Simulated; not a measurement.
**MgSiH (quartet): the correlation ladder at angle Mg2–Si1–H3 = 137.6°, 6-31G**

Aim: climb from Hartree-Fock through coupled cluster and multireference methods for MgSiH (quartet) at one geometry and basis, and see what each rung misses.

Program: an electronic-structure code, Gaussian basis. Level of theory: 6-31G, core rule «outside noble gas», up to 10 orbitals frozen. These are calculated values, not measurements.

The runs, in order: UHF; CCSD(T) on ROHF; CCSD(T) on UHF; BCCD(T) on ROHF; CISD as a restricted active space (open shells left free, so some higher excitations enter); CCSDT(Q) on ROHF; CCSDT(Q) on UHF; CCSDTQ on ROHF; CCSDTQ on UHF; CASSCF and MRCISD+Q, 5 electrons in 5 orbitals; CASSCF and NEVPT2, 5 electrons in 5 orbitals; CASSCF and MRCISD+Q, 7 electrons in 9 orbitals; CASSCF and NEVPT2, 7 electrons in 9 orbitals; Full CI.

21 further runs of the same task are left out: 2 for a known fault of the program, 11 that didn't finish, 8 set aside as unsound or not needed. Runs told in other sessions of the task aren't counted.

## (1) The geometry

The geometry derives from a PBE0/def2-TZVP stationary point (not a proven minimum). One angle is set to the value named; bond lengths are kept.

3 atoms, charge 0, spin multiplicity 4.

Atoms are counted from 1 here; the program's logs count them from 0.

Bond lengths: Si1–Mg2 2.479 Å, Si1–H3 1.497 Å. Angles: Mg2–Si1–H3 137.6°.

In the tables R marks a restricted open-shell determinant and U an unrestricted one; 'valence' is the active space of 7 electrons in 9 orbitals; 'pair' is the active space of 5 electrons in 5 orbitals; energies count from the table's Hartree-Fock row.

## (2) UHF

in.yaml

```yaml
crystal:
  periodic: [false, false, false]
  atoms:
    - {symbol: Si, position_ang: [-0.418288, 0.000000, 1.025734]}
    - {symbol: Mg, position_ang: [0.478252, 0.000000, -1.285683]}
    - {symbol: H, position_ang: [0.122920, 0.000000, 2.421050]}
basis:
  gaussian: {orbitals: 6-31G}
magnetization: {spin_polarized: true, initial_magnetization: 3}
hamiltonian: {xc: hf}
output: {orbitals: {seedname: orbitals}}
```

On the command line:

```sh
$ dft run in.yaml --threads 1 --pin off --events-out ev --progress --plain --max-ram 2393MiB
```

The log of the run:

```text
Functional definition: HF
  name "HF"
  cite "Fock, Z. Phys. 61, 126 (1930) doi:10.1007/BF01340294"
  parent pbe
  exchange = exact_x
  correlation = 0
304 factors; integrals over basis functions are off by at most 2.0e-4 eV
mean field evaluation 1: about -13305.6193 eV, gradient 5.6e0 eV
mean field evaluation 2: about -13305.6395 eV, gradient 5.6e0 eV
mean field evaluation 4: about -13306.5323 eV, gradient 1.1e0 eV
mean field evaluation 8: about -13306.5934 eV, gradient 8.7e-3 eV
mean field -13306.59336078 eV, -489.0082864756 hartree, gradient 2.6e-5 eV, S^2 3.768569; 0 other end points of the search recorded, 0 dependent functions left out
reference -13306.59336078 eV, -489.0082864756 hartree; 15, 12 occupied and 13, 16 virtual orbitals, 304 factors
Total energy: -13306.59336078 eV, -489.0082864756 hartree
```

It took 0.18 s on 1 thread of Arm Neoverse V2, shared host.

From the report: ⟨S²⟩ of the determinant 3.769 (pure quartet: 3.75).

## (3) CCSD(T) on ROHF

Edit in.yaml of step 2 so:

```diff
@@ -8,4 +8,4 @@
   gaussian: {orbitals: 6-31G}
-magnetization: {spin_polarized: true, initial_magnetization: 3}
-hamiltonian: {xc: hf}
-output: {orbitals: {seedname: orbitals}}
+magnetization: {spin_polarized: false, initial_magnetization: 3}
+correlation: {method: ccsd_t, electrons: outside_noble_gas}
+output: {forces: true}
```

The command is unchanged.

The log of the run, cut to the lines that bear on the results:

```text
Functional definition: HF
  name "HF"
  cite "Fock, Z. Phys. 61, 126 (1930) doi:10.1007/BF01340294"
  parent pbe
[...]
304 factors; integrals over basis functions are off by at most 2.0e-4 eV
[...]
mean field -13306.49603049 eV, -489.0047096536 hartree, gradient 2.2e-6 eV, S^2 3.750000; 2 other end points of the search recorded, 0 dependent functions left out
determinant -13306.49603049 eV, -489.0047096536 hartree, with singles and doubles -13308.04864146 eV, -489.0617670543 hartree
determinant -13303.96010484 eV, -488.9115161048 hartree, with singles and doubles -13305.62740118 eV, -488.9727881151 hartree
determinant -13303.59653430 eV, -488.8981551340 hartree, with singles and doubles -13304.96731999 eV, -488.9485305788 hartree
10 core orbitals not correlated: weight in the atoms' cores, before any rotation towards them, 1.000 or more for the frozen orbitals, at most 0.000 for the correlated occupied ones
reference -13306.49603049 eV, -489.0047096536 hartree; 5, 2 occupied and 13, 16 virtual orbitals, 304 factors
second order -1.03063329 eV of doubles, -0.05110763 eV of singles
cycle   1  -1.55255063 eV  change    6.0e-5 eV  update   5.8e-4
[...]
cycle   9  -1.55264304 eV  change    8.1e-7 eV  update   4.5e-7
perturbative correction -0.03298200 eV, -0.0012120661 hartree
[...]
Total energy: -13308.08165553 eV, -489.0629802991 hartree
Atom 0 at    -0.418288     0.000000     1.025734 Å, force    -0.217169    -0.000000     0.090649 eV/Å
Atom 1 at     0.478252     0.000000    -1.285683 Å, force     0.162688    -0.000000    -0.706270 eV/Å
Atom 2 at     0.122920     0.000000     2.421050 Å, force     0.054481    -0.000000     0.615621 eV/Å
Dipole moment:     0.203808     0.000000    -0.286550 e Å
```

Wall time 0.75 s (1 thread of Arm Neoverse V2, shared host).

From the report: correlation -1.5856 eV; T1 0.033; largest double amplitude 0.04.

## (4) CCSD(T) on UHF

Edit in.yaml of step 3 so:

```diff
@@ -8,3 +8,3 @@
   gaussian: {orbitals: 6-31G}
-magnetization: {spin_polarized: false, initial_magnetization: 3}
+magnetization: {spin_polarized: true, initial_magnetization: 3}
 correlation: {method: ccsd_t, electrons: outside_noble_gas}
```

Same command.

The log of the run, cut to the lines that bear on the results:

```text
Functional definition: HF
  name "HF"
  cite "Fock, Z. Phys. 61, 126 (1930) doi:10.1007/BF01340294"
  parent pbe
[...]
304 factors; integrals over basis functions are off by at most 2.0e-4 eV
[...]
mean field -13306.59336078 eV, -489.0082864756 hartree, gradient 1.8e-6 eV, S^2 3.768569; 2 other end points of the search recorded, 0 dependent functions left out
determinant -13306.59336078 eV, -489.0082864756 hartree, with singles and doubles -13308.05068976 eV, -489.0618423280 hartree
determinant -13304.10833835 eV, -488.9169635858 hartree, with singles and doubles -13305.62091485 eV, -488.9725497470 hartree
determinant -13303.87929063 eV, -488.9085462376 hartree, with singles and doubles -13305.33955600 eV, -488.9622100001 hartree
10 core orbitals not correlated: weight in the atoms' cores, before any rotation towards them, 1.000 or more for the frozen orbitals, at most 0.000 for the correlated occupied ones
reference -13306.59336078 eV, -489.0082864756 hartree; 5, 2 occupied and 13, 16 virtual orbitals, 304 factors
second order -1.00495022 eV of doubles, -0.00000000 eV of singles
cycle   1  -1.45724986 eV  change    7.9e-5 eV  update   6.1e-4
[...]
cycle   8  -1.45726253 eV  change    2.2e-6 eV  update   1.6e-6
perturbative correction -0.03122940 eV, -0.0011476592 hartree
[...]
Total energy: -13308.08185271 eV, -489.0629875452 hartree
Atom 0 at    -0.418288     0.000000     1.025734 Å, force    -0.217480     0.000000     0.092100 eV/Å
Atom 1 at     0.478252     0.000000    -1.285683 Å, force     0.163065    -0.000000    -0.706770 eV/Å
Atom 2 at     0.122920     0.000000     2.421050 Å, force     0.054416     0.000000     0.614670 eV/Å
Dipole moment:     0.203977     0.000000    -0.286905 e Å
```

Run time: 0.84 s. Hardware: 1 thread of Arm Neoverse V2, shared host.

From the report: ⟨S²⟩ of the determinant 3.769 (pure quartet: 3.75); correlation -1.4885 eV; T1 0.025; largest double amplitude 0.04.

## (5) BCCD(T) on ROHF

Edit in.yaml of step 4 so:

```diff
@@ -8,4 +8,3 @@
   gaussian: {orbitals: 6-31G}
-magnetization: {spin_polarized: true, initial_magnetization: 3}
-correlation: {method: ccsd_t, electrons: outside_noble_gas}
-output: {forces: true}
+magnetization: {spin_polarized: false, initial_magnetization: 3}
+correlation: {method: bccd_t, electrons: outside_noble_gas}
```

Launched as before.

The log of the run, cut to the lines that bear on the results:

```text
Functional definition: HF
  name "HF"
  cite "Fock, Z. Phys. 61, 126 (1930) doi:10.1007/BF01340294"
  parent pbe
[...]
304 factors; integrals over basis functions are off by at most 2.0e-4 eV
[...]
mean field -13306.49603049 eV, -489.0047096536 hartree, gradient 2.2e-6 eV, S^2 3.750000; 2 other end points of the search recorded, 0 dependent functions left out
determinant -13306.49603049 eV, -489.0047096536 hartree, with singles and doubles -13308.04864146 eV, -489.0617670543 hartree
determinant -13303.96010484 eV, -488.9115161048 hartree, with singles and doubles -13305.62740118 eV, -488.9727881151 hartree
determinant -13303.59653430 eV, -488.8981551340 hartree, with singles and doubles -13304.96731999 eV, -488.9485305788 hartree
10 core orbitals not correlated: weight in the atoms' cores, before any rotation towards them, 1.000 or more for the frozen orbitals, at most 0.000 for the correlated occupied ones
reference -13306.49603049 eV, -489.0047096536 hartree; 5, 2 occupied and 13, 16 virtual orbitals, 304 factors
second order -1.03063329 eV of doubles, -0.05110763 eV of singles
cycle   1  -1.55315462 eV  change   -5.4e-4 eV  update   8.4e-3
[...]
cycle   9  -1.54994934 eV  change    4.7e-7 eV  update   4.9e-6
perturbative correction -0.03430268 eV, -0.0012606004 hartree
Total energy: -13308.08028252 eV, -489.0629298417 hartree
```

It took 0.69 s on 1 thread of Arm Neoverse V2, shared host.

From the report: correlation -1.5843 eV; largest double amplitude 0.04.

## (6) CISD as a restricted active space (open shells left free, so some higher excitations enter)

Edit in.yaml of step 5 so:

```diff
@@ -9,2 +9,2 @@
 magnetization: {spin_polarized: false, initial_magnetization: 3}
-correlation: {method: bccd_t, electrons: outside_noble_gas}
+correlation: {active_space: {ras: {orbitals: [2, 3, 13], electrons: 7, max_holes: 2, max_particles: 2}, fixed_orbitals: true}}
```

Launched as before.

The log of the run:

```text
Functional definition: HF
  name "HF"
  cite "Fock, Z. Phys. 61, 126 (1930) doi:10.1007/BF01340294"
  parent pbe
  exchange = exact_x
  correlation = 0
304 factors; integrals over basis functions are off by at most 2.0e-4 eV
mean field evaluation 1: about -13305.7147 eV, gradient 5.8e0 eV
mean field evaluation 2: about -13305.7346 eV, gradient 5.8e0 eV
mean field evaluation 4: about -13306.4788 eV, gradient 7.1e-1 eV
mean field evaluation 8: about -13306.4960 eV, gradient 2.5e-3 eV
mean field -13306.49603049 eV, -489.0047096536 hartree, gradient 2.2e-6 eV, S^2 3.750000; 0 other end points of the search recorded, 0 dependent functions left out
reference -13306.49603049 eV, -489.0047096536 hartree; 15, 12 occupied and 13, 16 virtual orbitals, 304 factors
state -13308.01518787 eV, -489.0605376576 hartree
Total energy: -13308.01518787 eV, -489.0605376576 hartree
```

Wall time 0.81 s (1 thread of Arm Neoverse V2, shared host).

From the report: 5,080 determinants.

## (7) CCSDT(Q) on ROHF

Edit in.yaml of step 6 so:

```diff
@@ -9,2 +9,2 @@
 magnetization: {spin_polarized: false, initial_magnetization: 3}
-correlation: {active_space: {ras: {orbitals: [2, 3, 13], electrons: 7, max_holes: 2, max_particles: 2}, fixed_orbitals: true}}
+correlation: {method: ccsdt_q, electrons: outside_noble_gas}
```

The command is unchanged.

The log of the run, cut to the lines that bear on the results:

```text
Functional definition: HF
  name "HF"
  cite "Fock, Z. Phys. 61, 126 (1930) doi:10.1007/BF01340294"
  parent pbe
[...]
550 factors; integrals over basis functions are off by at most 2.5e-7 eV
[...]
mean field -13306.49613480 eV, -489.0047134870 hartree, gradient 2.5e-6 eV, S^2 3.750000; 2 other end points of the search recorded, 0 dependent functions left out
[...]
determinant -13306.49613480 eV, -489.0047134870 hartree, with singles and doubles -13308.04873965 eV, -489.0617706629 hartree
determinant -13303.96021613 eV, -488.9115201948 hartree, with singles and doubles -13305.62750918 eV, -488.9727920841 hartree
determinant -13303.59665477 eV, -488.8981595610 hartree, with singles and doubles -13304.96743901 eV, -488.9485349526 hartree
10 core orbitals not correlated: weight in the atoms' cores, before any rotation towards them, 1.000 or more for the frozen orbitals, at most 0.000 for the correlated occupied ones
reference -13306.49613480 eV, -489.0047134870 hartree; 5, 2 occupied and 13, 16 virtual orbitals, 550 factors
second order -1.03064294 eV of doubles, -0.05110699 eV of singles
cycle   1  -1.36749062 eV  change   -2.8e-1 eV  update   6.3e-2
[...]
cycle  16  -1.60038695 eV  change    7.3e-7 eV  update   5.5e-7
perturbative correction -0.00095099 eV, -0.0000349483 hartree
Total energy: -13308.09747274 eV, -489.0635615708 hartree
```

Wall time 2.1 s (1 thread of Arm Neoverse V2, shared host).

From the report: correlation -1.6013 eV; T1 0.033; largest double amplitude 0.04.

## (8) CCSDT(Q) on UHF

Edit in.yaml of step 7 so:

```diff
@@ -8,3 +8,3 @@
   gaussian: {orbitals: 6-31G}
-magnetization: {spin_polarized: false, initial_magnetization: 3}
+magnetization: {spin_polarized: true, initial_magnetization: 3}
 correlation: {method: ccsdt_q, electrons: outside_noble_gas}
```

Launched as before.

The log of the run, cut to the lines that bear on the results:

```text
Functional definition: HF
  name "HF"
  cite "Fock, Z. Phys. 61, 126 (1930) doi:10.1007/BF01340294"
  parent pbe
[...]
550 factors; integrals over basis functions are off by at most 2.5e-7 eV
[...]
mean field -13306.59346366 eV, -489.0082902566 hartree, gradient 2.0e-6 eV, S^2 3.768569; 3 other end points of the search recorded, 0 dependent functions left out
determinant -13306.59346366 eV, -489.0082902566 hartree, with singles and doubles -13308.05078806 eV, -489.0618459403 hartree
determinant -13304.10844972 eV, -488.9169676788 hartree, with singles and doubles -13305.62102314 eV, -488.9725537264 hartree
determinant -13303.87940887 eV, -488.9085505827 hartree, with singles and doubles -13305.33967066 eV, -488.9622142135 hartree
determinant -13303.60800149 eV, -488.8985765453 hartree, with singles and doubles -13304.96821995 eV, -488.9485636518 hartree
10 core orbitals not correlated: weight in the atoms' cores, before any rotation towards them, 1.000 or more for the frozen orbitals, at most 0.000 for the correlated occupied ones
reference -13306.59346366 eV, -489.0082902566 hartree; 5, 2 occupied and 13, 16 virtual orbitals, 550 factors
second order -1.00495957 eV of doubles, -0.00000000 eV of singles
cycle   1  -1.27435705 eV  change   -2.7e-1 eV  update   6.1e-2
[...]
cycle  16  -1.50354406 eV  change    7.8e-7 eV  update   6.1e-7
perturbative correction -0.00115288 eV, -0.0000423674 hartree
Total energy: -13308.09816059 eV, -489.0635868489 hartree
```

Wall time 2 s (1 thread of Arm Neoverse V2, shared host).

From the report: ⟨S²⟩ of the determinant 3.769 (pure quartet: 3.75); correlation -1.5047 eV; T1 0.026; largest double amplitude 0.04.

## (9) CCSDTQ on ROHF

Edit in.yaml of step 8 so:

```diff
@@ -8,3 +8,3 @@
   gaussian: {orbitals: 6-31G}
-magnetization: {spin_polarized: true, initial_magnetization: 3}
-correlation: {method: ccsdt_q, electrons: outside_noble_gas}
+magnetization: {spin_polarized: false, initial_magnetization: 3}
+correlation: {method: ccsdtq, electrons: outside_noble_gas}
```

The command is unchanged.

The log of the run, cut to the lines that bear on the results:

```text
Functional definition: HF
  name "HF"
  cite "Fock, Z. Phys. 61, 126 (1930) doi:10.1007/BF01340294"
  parent pbe
[...]
550 factors; integrals over basis functions are off by at most 2.5e-7 eV
[...]
mean field -13306.49613480 eV, -489.0047134870 hartree, gradient 2.5e-6 eV, S^2 3.750000; 2 other end points of the search recorded, 0 dependent functions left out
[...]
determinant -13306.49613480 eV, -489.0047134870 hartree, with singles and doubles -13308.04873965 eV, -489.0617706629 hartree
determinant -13303.96021613 eV, -488.9115201948 hartree, with singles and doubles -13305.62750918 eV, -488.9727920841 hartree
determinant -13303.59665477 eV, -488.8981595610 hartree, with singles and doubles -13304.96743901 eV, -488.9485349526 hartree
10 core orbitals not correlated: weight in the atoms' cores, before any rotation towards them, 1.000 or more for the frozen orbitals, at most 0.000 for the correlated occupied ones
reference -13306.49613480 eV, -489.0047134870 hartree; 5, 2 occupied and 13, 16 virtual orbitals, 550 factors
second order -1.03064294 eV of doubles, -0.05110699 eV of singles
cycle   1  -1.36749062 eV  change   -2.8e-1 eV  update   6.3e-2
[...]
cycle  17  -1.60158847 eV  change    7.0e-7 eV  update   6.1e-7
Total energy: -13308.09772328 eV, -489.0635707777 hartree
```

Run time: 12 s. Hardware: 1 thread of Arm Neoverse V2, shared host.

From the report: correlation -1.6016 eV; T1 0.033; largest double amplitude 0.04.

## (10) CCSDTQ on UHF

Edit in.yaml of step 9 so:

```diff
@@ -8,3 +8,3 @@
   gaussian: {orbitals: 6-31G}
-magnetization: {spin_polarized: false, initial_magnetization: 3}
+magnetization: {spin_polarized: true, initial_magnetization: 3}
 correlation: {method: ccsdtq, electrons: outside_noble_gas}
```

Launched as before.

The log of the run, cut to the lines that bear on the results:

```text
Functional definition: HF
  name "HF"
  cite "Fock, Z. Phys. 61, 126 (1930) doi:10.1007/BF01340294"
  parent pbe
[...]
550 factors; integrals over basis functions are off by at most 2.5e-7 eV
[...]
mean field -13306.59346366 eV, -489.0082902566 hartree, gradient 2.0e-6 eV, S^2 3.768569; 3 other end points of the search recorded, 0 dependent functions left out
determinant -13306.59346366 eV, -489.0082902566 hartree, with singles and doubles -13308.05078806 eV, -489.0618459403 hartree
determinant -13304.10844972 eV, -488.9169676788 hartree, with singles and doubles -13305.62102314 eV, -488.9725537264 hartree
determinant -13303.87940887 eV, -488.9085505827 hartree, with singles and doubles -13305.33967066 eV, -488.9622142135 hartree
determinant -13303.60800149 eV, -488.8985765453 hartree, with singles and doubles -13304.96821995 eV, -488.9485636518 hartree
10 core orbitals not correlated: weight in the atoms' cores, before any rotation towards them, 1.000 or more for the frozen orbitals, at most 0.000 for the correlated occupied ones
reference -13306.59346366 eV, -489.0082902566 hartree; 5, 2 occupied and 13, 16 virtual orbitals, 550 factors
second order -1.00495957 eV of doubles, -0.00000000 eV of singles
cycle   1  -1.27435705 eV  change   -2.7e-1 eV  update   6.1e-2
[...]
cycle  17  -1.50471961 eV  change    6.1e-7 eV  update   6.1e-7
Total energy: -13308.09818327 eV, -489.0635876822 hartree
```

Wall time 12 s (1 thread of Arm Neoverse V2, shared host).

From the report: ⟨S²⟩ of the determinant 3.769 (pure quartet: 3.75); correlation -1.5047 eV; T1 0.026; largest double amplitude 0.04.

## (11) CASSCF and MRCISD+Q, 5 electrons in 5 orbitals

Edit in.yaml of step 10 so:

```diff
@@ -8,3 +8,3 @@
   gaussian: {orbitals: 6-31G}
-magnetization: {spin_polarized: true, initial_magnetization: 3}
-correlation: {method: ccsdtq, electrons: outside_noble_gas}
+magnetization: {spin_polarized: false, initial_magnetization: 3}
+correlation: {method: fic_mrcisd_q, electrons: outside_noble_gas, active_space: {window: {electrons: 5, orbitals: 5}}}
```

Launched as before.

The log of the run, cut to the lines that bear on the results:

```text
Functional definition: HF
  name "HF"
  cite "Fock, Z. Phys. 61, 126 (1930) doi:10.1007/BF01340294"
  parent pbe
[...]
304 factors; integrals over basis functions are off by at most 2.0e-4 eV
[...]
mean field -13306.49603049 eV, -489.0047096536 hartree, gradient 2.2e-6 eV, S^2 3.750000; 0 other end points of the search recorded, 0 dependent functions left out
reference -13306.49603049 eV, -489.0047096536 hartree; 15, 12 occupied and 13, 16 virtual orbitals, 304 factors
state -13306.96810832 eV, -489.0220581937 hartree
contracted CI cycle   1: correlation 0.00000000 eV, 0.0000000000 hartree, residual 5.44e0 eV
contracted CI cycle   2: correlation -0.96836727 eV, -0.0355868406 hartree, residual 1.39e0 eV
contracted CI cycle   3: correlation -1.04578309 eV, -0.0384318197 hartree, residual 5.45e-1 eV
contracted CI cycle   4: correlation -1.05714034 eV, -0.0388491910 hartree, residual 2.34e-1 eV
contracted CI cycle   5: correlation -1.05875882 eV, -0.0389086691 hartree, residual 9.97e-2 eV
contracted CI cycle   6: correlation -1.05900972 eV, -0.0389178892 hartree, residual 3.85e-2 eV
contracted CI cycle   7: correlation -1.05905124 eV, -0.0389194151 hartree, residual 1.39e-2 eV
contracted CI cycle   8: correlation -1.05905711 eV, -0.0389196309 hartree, residual 5.14e-3 eV
contracted CI cycle   9: correlation -1.05905788 eV, -0.0389196594 hartree, residual 2.10e-3 eV
contracted CI cycle  10: correlation -1.05905800 eV, -0.0389196637 hartree, residual 8.80e-4 eV
state -13306.96810832 eV, -489.0220581937 hartree; corrected -13308.08253693 eV, -489.0630126898 hartree
Total energy: -13308.08253693 eV, -489.0630126898 hartree
```

Run time: 0.66 s. Hardware: 1 thread of Arm Neoverse V2, shared host.

From the report: 17 determinants; active occupations 1.97, 1.00, 1.00, 1.00, 0.03.

## (12) CASSCF and NEVPT2, 5 electrons in 5 orbitals

Edit in.yaml of step 11 so:

```diff
@@ -9,2 +9,2 @@
 magnetization: {spin_polarized: false, initial_magnetization: 3}
-correlation: {method: fic_mrcisd_q, electrons: outside_noble_gas, active_space: {window: {electrons: 5, orbitals: 5}}}
+correlation: {method: sc_nevpt2, electrons: outside_noble_gas, active_space: {window: {electrons: 5, orbitals: 5}}}
```

Same command.

The log of the run:

```text
Functional definition: HF
  name "HF"
  cite "Fock, Z. Phys. 61, 126 (1930) doi:10.1007/BF01340294"
  parent pbe
  exchange = exact_x
  correlation = 0
304 factors; integrals over basis functions are off by at most 2.0e-4 eV
mean field evaluation 1: about -13305.7147 eV, gradient 5.8e0 eV
mean field evaluation 2: about -13305.7346 eV, gradient 5.8e0 eV
mean field evaluation 4: about -13306.4788 eV, gradient 7.1e-1 eV
mean field evaluation 8: about -13306.4960 eV, gradient 2.5e-3 eV
mean field -13306.49603049 eV, -489.0047096536 hartree, gradient 2.2e-6 eV, S^2 3.750000; 0 other end points of the search recorded, 0 dependent functions left out
reference -13306.49603049 eV, -489.0047096536 hartree; 15, 12 occupied and 13, 16 virtual orbitals, 304 factors
state -13306.96810832 eV, -489.0220581937 hartree
state -13306.96810832 eV, -489.0220581937 hartree; corrected -13307.67496272 eV, -489.0480346141 hartree
Total energy: -13307.67496272 eV, -489.0480346141 hartree
```

It took 0.57 s on 1 thread of Arm Neoverse V2, shared host.

From the report: 17 determinants; active occupations 1.97, 1.00, 1.00, 1.00, 0.03.

(Continued in part 2 of 2.)
